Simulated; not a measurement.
# Enthalpy of formation of some silicides

Method: PBE-D3(BJ) (PAW). References are measured values at room or unstated temperature, uncorrected, so that the deviations hold thermal and zero-point effects besides the level's error.

Values in eV/atom.

```json
[
 {"solid": "A15 Mo3Si", "reference": "-0.324†", "PBE-D3(BJ)": "-0.378", "deviation (eV/atom)": "-0.054"},
 {"solid": "B20 (FeSi-type) FeSi", "reference": "-0.400†", "PBE-D3(BJ)": "-0.643", "deviation (eV/atom)": "-0.243"},
 {"solid": "antifluorite Mg2Si", "reference": "-0.269†", "PBE-D3(BJ)": "-0.162", "deviation (eV/atom)": "+0.107"},
 {"solid": "C11b WSi2", "reference": "-0.283†", "PBE-D3(BJ)": "-0.475", "deviation (eV/atom)": "-0.192"},
 {"solid": "C11b MoSi2", "reference": "-0.496†", "PBE-D3(BJ)": "-0.627", "deviation (eV/atom)": "-0.131"},
 {"solid": "fluorite CoSi2", "reference": "-0.362†", "PBE-D3(BJ)": "?", "deviation (eV/atom)": "?"}
]
```

Problem. Estimate the withheld PBE-D3(BJ) value.

Solution. The deviations of the other rows run from -0.243 eV/atom to +0.107 eV/atom, with a median of -0.131 eV/atom; carried to the reference -0.362 it gives -0.493 eV/atom. The run gives -0.568 eV/atom (-0.206 eV/atom); the row was picked among those where that median comes within half of the row's own deviation. Over these 6 solids the mean deviation is -0.120 eV/atom, the mean absolute deviation 0.155 eV/atom (median 0.162 eV/atom), and the worst case B20 (FeSi-type) FeSi at -0.243 eV/atom (its reference is marked and can be at fault); the value is too low in 5 of 6 cases.

Spin–orbit coupling is left out, also for the solids with elements from indium on (C11b WSi2); its size isn't shown.

† marks references with one source in our tables, § those from which another value on file, of any temperature, differs by over 15 %.

Differences are worked out from the printed values.

The solid named is at each level's own relaxed cell; a reference phase can be a single point on another level's cell. The program's density-functional and Hartree–Fock values are scalar-relativistic unless marked +SOC, with PAW data made under PBE.

Not in this set, of the silicides and borides with a reference value in our tables and a result at some level: 25 for no value at PBE-D3(BJ) (not run, a failed fit, an unstable or unbound cell, or a value held back for tests); 12 for a reference of another kind, counted apart (AlB2-type ErSi2, Hf3Si2 (P4/mbm, No. 127), HoSi2 (I4₁/amd, No. 141), Mn2B (I4/mcm, No. 140), PrB4 (P4/mbm, No. 127) and 7 more); 4 for a doubt noted on the run at PBE-D3(BJ) (AlB2-type HfB2, AlB2-type MgB2, AlB2-type TiB2, AlB2-type ZrB2); 2 for a run that failed a test (PBE-D3(BJ)) (B20 (FeSi-type) CoSi, B20 (FeSi-type) RuSi); 1 for a magnetic order that the level lost (PBE-D3(BJ)) (Co2Si (Pnma, No. 62)). These can be a level's worst cases. At least 6 more with a reference value are held back for tests. Layered and molecular crystals are counted apart.

References as tabulated in Wang et al. (2021), doi:10.1038/s41598-021-94550-5; the CRC Handbook.
